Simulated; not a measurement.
# SiHF₂ (doublet): PBE, r2SCAN, PBE0, B3LYP, wB97M-V, B2PLYP, RPA-PBE over vertical spin and charge gaps, cc-pVDZ

How well do these functionals follow the top wave-function level for SiHF₂ (doublet) over vertical spin and charge gaps?

The runs use an electronic-structure code, Gaussian basis; cc-pVDZ, all electrons in the functionals, frozen cores in the correlation of double hybrids and RPA.

Plan: PBE, r2SCAN, PBE0, B3LYP, wB97M-V, B2PLYP, RPA-PBE, at charge 0, doublet; charge 0, quartet; charge 1, singlet; charge 1, triplet.

9 further runs of the same task are left out: 5 for a known fault of the program, 4 set aside as unsound or not needed.

## 1. The geometry

The geometry is a PBE0/def2-TZVP stationary point (not a proven minimum).

4 atoms, charge 0, spin multiplicity 2.

Atoms are counted from 1 here; the program's logs count them from 0.

Bond lengths: Si1–F2 1.592 Å, Si1–F3 1.592 Å, Si1–H4 1.493 Å. Angles: F2–Si1–F3 107.3°, F2–Si1–H4 107.6°, F3–Si1–H4 107.6°.

Coordinates:

```xyz
4

Si   -0.1302   -0.5070    0.0000
F     0.0707    0.4153   -1.2817
F     0.0707    0.4153    1.2817
H     0.9617   -1.5258    0.0000
```

No dispersion term is added; wB97M-V holds VV10 nonlocal correlation. B3LYP takes the VWN-RPA correlation.

The geometry shown and the zero of energy belong to the point charge 0, doublet. The yardstick, UCCSDT(Q), and other wave-function levels (R restricted, U unrestricted, valence and pair active spaces) come from earlier runs.

## 2. PBE, charge 0, doublet

File in.yaml:

```yaml
crystal:
  periodic: [false, false, false]
  atoms:
    - {symbol: Si, position_ang: [-0.130217, -0.507043, 0.000000]}
    - {symbol: F, position_ang: [0.070738, 0.415258, -1.281724]}
    - {symbol: F, position_ang: [0.070738, 0.415259, 1.281724]}
    - {symbol: H, position_ang: [0.961743, -1.525831, 0.000001]}
basis:
  gaussian: {orbitals: cc-pVDZ}
magnetization: {spin_polarized: true, initial_magnetization: 1}
hamiltonian: {xc: {name: PBE}}
output: {orbitals: {seedname: orbitals}}
```

Command:

```bash
$ dft run in.yaml --threads 1 --pin off --events-out ev --progress --plain --max-ram 4096MiB --backend cpu
```

Output, shortened:

```text
Functional definition: PBE
  name "PBE"
  cite "Perdew, Burke & Ernzerhof, Phys. Rev. Lett. 77, 3865 (1996) doi:10.1103/PhysRevLett.77.3865"
  parent pbe
[...]
568 factors; their error is unknown
[...]
mean field -13319.58874460 eV, -489.4858580225 hartree, gradient 5.5e-6 eV, S^2 0.751512; 0 other end points of the search recorded, 0 dependent functions left out
reference -13319.58877134 eV, -489.4858590053 hartree; 17, 16 occupied and 34, 35 virtual orbitals, 568 factors
Total energy: -13319.58877134 eV, -489.4858590053 hartree
```

Run time: 0.78 s. Hardware: 1 thread of AMD EPYC 7R13, shared host.

From the report: ⟨S²⟩ of the determinant 0.752 (pure doublet: 0.75).

## 3. PBE, charge 0, quartet

Edit in.yaml of step 2 so:

```diff
@@ -9,3 +9,3 @@
   gaussian: {orbitals: cc-pVDZ}
-magnetization: {spin_polarized: true, initial_magnetization: 1}
+magnetization: {spin_polarized: true, initial_magnetization: 3}
 hamiltonian: {xc: {name: PBE}}
```

Same command.

Output, shortened:

```text
Functional definition: PBE
  name "PBE"
  cite "Perdew, Burke & Ernzerhof, Phys. Rev. Lett. 77, 3865 (1996) doi:10.1103/PhysRevLett.77.3865"
  parent pbe
[...]
568 factors; their error is unknown
[...]
mean field -13310.84811734 eV, -489.1646458953 hartree, gradient 1.9e-5 eV, S^2 3.752741; 13 other end points of the search recorded, 0 dependent functions left out
reference -13310.84814953 eV, -489.1646470784 hartree; 18, 15 occupied and 33, 36 virtual orbitals, 568 factors
Total energy: -13310.84814953 eV, -489.1646470784 hartree
```

Run time: 5.5 s. Hardware: 1 thread of AMD EPYC 7R13, shared host.

From the report: ⟨S²⟩ of the determinant 3.753 (pure quartet: 3.75).

From charge 0, doublet: +201.6 kcal/mol.

## 4. PBE, charge 1, singlet

Edit in.yaml of step 3 so:

```diff
@@ -9,3 +9,3 @@
   gaussian: {orbitals: cc-pVDZ}
-magnetization: {spin_polarized: true, initial_magnetization: 3}
+total_charge: 1
 hamiltonian: {xc: {name: PBE}}
```

Launched as before.

Output, shortened:

```text
Functional definition: PBE
  name "PBE"
  cite "Perdew, Burke & Ernzerhof, Phys. Rev. Lett. 77, 3865 (1996) doi:10.1103/PhysRevLett.77.3865"
  parent pbe
[...]
568 factors; their error is unknown
[...]
mean field -13310.25292749 eV, -489.1427730716 hartree, gradient 9.4e-6 eV, S^2 0.000000; 0 other end points of the search recorded, 0 dependent functions left out
reference -13310.25295339 eV, -489.1427740236 hartree; 16, 16 occupied and 35, 35 virtual orbitals, 568 factors
Total energy: -13310.25295339 eV, -489.1427740236 hartree
```

It took 0.48 s on 1 thread of AMD EPYC 7R13, shared host.

From charge 0, doublet: +215.3 kcal/mol.

## 5. PBE, charge 1, triplet

Edit in.yaml of step 4 so:

```diff
@@ -10,2 +10,3 @@
 total_charge: 1
+magnetization: {spin_polarized: true, initial_magnetization: 2}
 hamiltonian: {xc: {name: PBE}}
```

The command is unchanged.

Output, shortened:

```text
Functional definition: PBE
  name "PBE"
  cite "Perdew, Burke & Ernzerhof, Phys. Rev. Lett. 77, 3865 (1996) doi:10.1103/PhysRevLett.77.3865"
  parent pbe
[...]
568 factors; their error is unknown
[...]
mean field -13306.39873468 eV, -489.0011340987 hartree, gradient 3.2e-5 eV, S^2 2.004010; 6 other end points of the search recorded, 0 dependent functions left out
reference -13306.39876057 eV, -489.0011350499 hartree; 17, 15 occupied and 34, 36 virtual orbitals, 568 factors
Total energy: -13306.39876057 eV, -489.0011350499 hartree
```

It took 2.9 s on 1 thread of AMD EPYC 7R13, shared host.

From the report: ⟨S²⟩ of the determinant 2.004 (pure triplet: 2.00).

From charge 0, doublet: +304.2 kcal/mol.

## 6. r2SCAN, charge 0, doublet

Edit in.yaml of step 5 so:

```diff
@@ -9,5 +9,4 @@
   gaussian: {orbitals: cc-pVDZ}
-total_charge: 1
-magnetization: {spin_polarized: true, initial_magnetization: 2}
-hamiltonian: {xc: {name: PBE}}
-output: {orbitals: {seedname: orbitals}}
+magnetization: {spin_polarized: true, initial_magnetization: 1}
+hamiltonian: {xc: {name: r2SCAN}}
+output: {forces: true}
```

Launched as before.

Output:

```text
Functional definition: r2SCAN
  name "r2SCAN"
  cite "Furness, Kaplan, Ning, Perdew & Sun, J. Phys. Chem. Lett. 11, 8208 (2020) doi:10.1021/acs.jpclett.0c02405"
  cite "Furness, Kaplan, Ning, Perdew & Sun, J. Phys. Chem. Lett. 11, 9248 (2020) doi:10.1021/acs.jpclett.0c03077"
  parent r2scan
  parameter k0 = 0.174
  parameter k1 = 0.065
  parameter a1 = 4.9479
  exchange = r2scan_x(k0 = k0, k1 = k1, a1 = a1)
  correlation = r2scan_c
568 factors; their error is unknown
mean field evaluation 1: about -13323.6980 eV, gradient 2.8e1 eV
mean field evaluation 2: about -13317.9260 eV, gradient 5.1e1 eV
mean field evaluation 4: about -13326.0327 eV, gradient 4.9e-1 eV
mean field evaluation 8: about -13326.0176 eV, gradient 3.0e-2 eV
mean field evaluation 16: about -13326.0176 eV, gradient 1.3e-5 eV
mean field -13326.01755690 eV, -489.7221125169 hartree, gradient 1.1e-5 eV, S^2 0.752560; 0 other end points of the search recorded, 0 dependent functions left out
the calculation of the forces begins
reference -13326.01756572 eV, -489.7221128409 hartree; 17, 16 occupied and 34, 35 virtual orbitals, 568 factors
Total energy: -13326.01756572 eV, -489.7221128409 hartree
Atom 0 at    -0.130217    -0.507043     0.000000 Å, force    -0.660169    -2.089487    -0.000000 eV/Å
Atom 1 at     0.070738     0.415258    -1.281724 Å, force     0.241620     1.131418    -1.592570 eV/Å
Atom 2 at     0.070738     0.415259     1.281724 Å, force     0.241620     1.131418     1.592570 eV/Å
Atom 3 at     0.961743    -1.525831     0.000001 Å, force     0.176930    -0.173348    -0.000000 eV/Å
Dipole moment:    -0.061931    -0.276145     0.000000 e Å
```

Wall time 2.2 s (1 thread of AMD EPYC 7R13, shared host).

From the report: ⟨S²⟩ of the determinant 0.753 (pure doublet: 0.75).

## 7. r2SCAN, charge 0, quartet

Edit in.yaml of step 6 so:

```diff
@@ -9,3 +9,3 @@
   gaussian: {orbitals: cc-pVDZ}
-magnetization: {spin_polarized: true, initial_magnetization: 1}
+magnetization: {spin_polarized: true, initial_magnetization: 3}
 hamiltonian: {xc: {name: r2SCAN}}
```

Same command.

Output:

```text
Functional definition: r2SCAN
  name "r2SCAN"
  cite "Furness, Kaplan, Ning, Perdew & Sun, J. Phys. Chem. Lett. 11, 8208 (2020) doi:10.1021/acs.jpclett.0c02405"
  cite "Furness, Kaplan, Ning, Perdew & Sun, J. Phys. Chem. Lett. 11, 9248 (2020) doi:10.1021/acs.jpclett.0c03077"
  parent r2scan
  parameter k0 = 0.174
  parameter k1 = 0.065
  parameter a1 = 4.9479
  exchange = r2scan_x(k0 = k0, k1 = k1, a1 = a1)
  correlation = r2scan_c
568 factors; their error is unknown
mean field evaluation 1: about -13315.8403 eV, gradient 2.0e1 eV
mean field evaluation 2: about -13308.5435 eV, gradient 4.4e1 eV
mean field evaluation 4: about -13317.0324 eV, gradient 3.6e0 eV
mean field evaluation 8: about -13317.0879 eV, gradient 5.9e-2 eV
mean field evaluation 16: about -13317.0879 eV, gradient 2.2e-5 eV
mean field evaluation 32: about -13315.3755 eV, gradient 4.8e0 eV
mean field evaluation 64: about -13315.4886 eV, gradient 2.0e0 eV
mean field -13317.08788588 eV, -489.3939531597 hartree, gradient 2.2e-5 eV, S^2 3.755868; 11 other end points of the search recorded, 0 dependent functions left out
the calculation of the forces begins
reference -13317.08789653 eV, -489.3939535512 hartree; 18, 15 occupied and 33, 36 virtual orbitals, 568 factors
Total energy: -13317.08789653 eV, -489.3939535512 hartree
Atom 0 at    -0.130217    -0.507043     0.000000 Å, force    -5.485640    -5.128221    -0.000000 eV/Å
Atom 1 at     0.070738     0.415258    -1.281724 Å, force     1.384564     3.262265    -2.221626 eV/Å
Atom 2 at     0.070738     0.415259     1.281724 Å, force     1.384564     3.262265     2.221626 eV/Å
Atom 3 at     0.961743    -1.525831     0.000001 Å, force     2.716511    -1.396309    -0.000000 eV/Å
Dipole moment:     0.285761    -0.156250    -0.000000 e Å
```

Run time: 14 s. Hardware: 1 thread of AMD EPYC 7R13, shared host.

From the report: ⟨S²⟩ of the determinant 3.756 (pure quartet: 3.75).

From charge 0, doublet: +205.9 kcal/mol.

## 8. r2SCAN, charge 1, singlet

Edit in.yaml of step 7 so:

```diff
@@ -9,4 +9,3 @@
   gaussian: {orbitals: cc-pVDZ}
-magnetization: {spin_polarized: true, initial_magnetization: 3}
+total_charge: 1
 hamiltonian: {xc: {name: r2SCAN}}
-output: {forces: true}
```

Same command.

Output, shortened:

```text
Functional definition: r2SCAN
  name "r2SCAN"
  cite "Furness, Kaplan, Ning, Perdew & Sun, J. Phys. Chem. Lett. 11, 8208 (2020) doi:10.1021/acs.jpclett.0c02405"
  cite "Furness, Kaplan, Ning, Perdew & Sun, J. Phys. Chem. Lett. 11, 9248 (2020) doi:10.1021/acs.jpclett.0c03077"
  parent r2scan
[...]
568 factors; their error is unknown
[...]
mean field -13316.37373431 eV, -489.3677085737 hartree, gradient 8.4e-6 eV, S^2 0.000000; 0 other end points of the search recorded, 0 dependent functions left out
reference -13316.37374148 eV, -489.3677088372 hartree; 16, 16 occupied and 35, 35 virtual orbitals, 568 factors
Total energy: -13316.37374148 eV, -489.3677088372 hartree
```

It took 1 s on 1 thread of AMD EPYC 7R13, shared host.

From charge 0, doublet: +222.4 kcal/mol.

## 9. r2SCAN, charge 1, triplet

Edit in.yaml of step 8 so:

```diff
@@ -10,2 +10,3 @@
 total_charge: 1
+magnetization: {spin_polarized: true, initial_magnetization: 2}
 hamiltonian: {xc: {name: r2SCAN}}
```

The command is unchanged.

Output, shortened:

```text
Functional definition: r2SCAN
  name "r2SCAN"
  cite "Furness, Kaplan, Ning, Perdew & Sun, J. Phys. Chem. Lett. 11, 8208 (2020) doi:10.1021/acs.jpclett.0c02405"
  cite "Furness, Kaplan, Ning, Perdew & Sun, J. Phys. Chem. Lett. 11, 9248 (2020) doi:10.1021/acs.jpclett.0c03077"
  parent r2scan
[...]
568 factors; their error is unknown
[...]
mean field -13312.58678260 eV, -489.2285406651 hartree, gradient 2.7e-5 eV, S^2 2.009268; 5 other end points of the search recorded, 0 dependent functions left out
reference -13312.58679142 eV, -489.2285409893 hartree; 17, 15 occupied and 34, 36 virtual orbitals, 568 factors
Total energy: -13312.58679142 eV, -489.2285409893 hartree
```

Run time: 6 s. Hardware: 1 thread of AMD EPYC 7R13, shared host.

From the report: ⟨S²⟩ of the determinant 2.009 (pure triplet: 2.00).

From charge 0, doublet: +309.7 kcal/mol.

## 10. PBE0, charge 0, doublet

Edit in.yaml of step 9 so:

```diff
@@ -9,4 +9,4 @@
   gaussian: {orbitals: cc-pVDZ}
-total_charge: 1
-magnetization: {spin_polarized: true, initial_magnetization: 2}
-hamiltonian: {xc: {name: r2SCAN}}
+magnetization: {spin_polarized: true, initial_magnetization: 1}
+hamiltonian: {xc: {name: PBE0}}
+output: {forces: true, orbitals: {seedname: orbitals}}
```

Launched as before.

Output:

```text
Functional definition: PBE0
  name "PBE0"
  cite "Adamo & Barone, J. Chem. Phys. 110, 6158 (1999) doi:10.1063/1.478522"
  cite "Perdew, Burke & Ernzerhof, Phys. Rev. Lett. 77, 3865 (1996) doi:10.1103/PhysRevLett.77.3865"
  parent pbe
  parameter a = 0.25
  parameter kappa = 0.804
  parameter beta = 0.06672455060314922
  exchange = (1 - a)*pbe_x(kappa = kappa, mu = beta*pi^2/3) + a*exact_x
  correlation = pbe_c(beta = beta)
485 factors; integrals over basis functions are off by at most 9.9e-4 eV
mean field evaluation 1: about -13318.1029 eV, gradient 2.7e1 eV
mean field evaluation 2: about -13315.1864 eV, gradient 4.1e1 eV
mean field evaluation 4: about -13320.3082 eV, gradient 1.1e0 eV
mean field evaluation 8: about -13320.4041 eV, gradient 6.0e-2 eV
mean field evaluation 16: about -13320.4042 eV, gradient 6.8e-5 eV
mean field -13320.40417593 eV, -489.5158245713 hartree, gradient 6.5e-6 eV, S^2 0.751896; 0 other end points of the search recorded, 0 dependent functions left out
the calculation of the forces begins
reference -13320.40419586 eV, -489.5158253035 hartree; 17, 16 occupied and 34, 35 virtual orbitals, 485 factors
Total energy: -13320.40419586 eV, -489.5158253035 hartree
Atom 0 at    -0.130217    -0.507043     0.000000 Å, force    -0.643292    -2.012770     0.000000 eV/Å
Atom 1 at     0.070738     0.415258    -1.281724 Å, force     0.232503     1.094620    -1.532261 eV/Å
Atom 2 at     0.070738     0.415259     1.281724 Å, force     0.232503     1.094620     1.532261 eV/Å
Atom 3 at     0.961743    -1.525831     0.000001 Å, force     0.178285    -0.176470    -0.000000 eV/Å
Dipole moment:    -0.061552    -0.296863    -0.000000 e Å
```

It took 1.4 s on 1 thread of AMD EPYC 7R13, shared host.

From the report: ⟨S²⟩ of the determinant 0.752 (pure doublet: 0.75).

## 11. PBE0, charge 0, quartet

Edit in.yaml of step 10 so:

```diff
@@ -9,3 +9,3 @@
   gaussian: {orbitals: cc-pVDZ}
-magnetization: {spin_polarized: true, initial_magnetization: 1}
+magnetization: {spin_polarized: true, initial_magnetization: 3}
 hamiltonian: {xc: {name: PBE0}}
```

Launched as before.

Output:

```text
Functional definition: PBE0
  name "PBE0"
  cite "Adamo & Barone, J. Chem. Phys. 110, 6158 (1999) doi:10.1063/1.478522"
  cite "Perdew, Burke & Ernzerhof, Phys. Rev. Lett. 77, 3865 (1996) doi:10.1103/PhysRevLett.77.3865"
  parent pbe
  parameter a = 0.25
  parameter kappa = 0.804
  parameter beta = 0.06672455060314922
  exchange = (1 - a)*pbe_x(kappa = kappa, mu = beta*pi^2/3) + a*exact_x
  correlation = pbe_c(beta = beta)
485 factors; integrals over basis functions are off by at most 9.9e-4 eV
mean field evaluation 1: about -13309.8099 eV, gradient 1.9e1 eV
mean field evaluation 2: about -13307.8614 eV, gradient 3.1e1 eV
mean field evaluation 4: about -13311.1019 eV, gradient 8.7e-1 eV
mean field evaluation 8: about -13311.2634 eV, gradient 2.4e-1 eV
mean field evaluation 16: about -13311.2642 eV, gradient 5.3e-4 eV
mean field evaluation 32: about -13311.2224 eV, gradient 2.9e0 eV
mean field -13311.26423901 eV, -489.1799380848 hartree, gradient 4.1e-6 eV, S^2 3.755016; 2 other end points of the search recorded, 0 dependent functions left out
the calculation of the forces begins
reference -13311.26426337 eV, -489.1799389798 hartree; 18, 15 occupied and 33, 36 virtual orbitals, 485 factors
Total energy: -13311.26426337 eV, -489.1799389798 hartree
Atom 0 at    -0.130217    -0.507043     0.000000 Å, force    -5.614108    -4.498690    -0.000000 eV/Å
Atom 1 at     0.070738     0.415258    -1.281724 Å, force     1.342026     3.042627    -2.021523 eV/Å
Atom 2 at     0.070738     0.415259     1.281724 Å, force     1.342026     3.042627     2.021523 eV/Å
Atom 3 at     0.961743    -1.525831     0.000001 Å, force     2.930056    -1.586564    -0.000000 eV/Å
Dipole moment:     0.302728    -0.210095    -0.000000 e Å
```

Run time: 2.1 s. Hardware: 1 thread of AMD EPYC 7R13, shared host.

From the report: ⟨S²⟩ of the determinant 3.755 (pure quartet: 3.75).

From charge 0, doublet: +210.8 kcal/mol.

(Part 1 of 3 ends here.)
